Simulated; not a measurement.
**Question.** Nb (bcc (W type), Im-3m) is relaxed with DFT-PBEsol with PAW potentials. What lattice parameters of the conventional cell result?

**Answer.** a = 3.270 Å.

Measured, for comparison: a (Å) 3.294 [static lattice; 0 K; as given in Daniel Mejia-Rodriguez, S. B. Trickey, Physical review. B. (2018), arXiv:1807.09216] against 3.270. The calculation is for a static lattice.

Symmetry was held in the PBEsol relaxation. The run is not spin-polarised.

Potentials: the later of the program's two PAW sets.
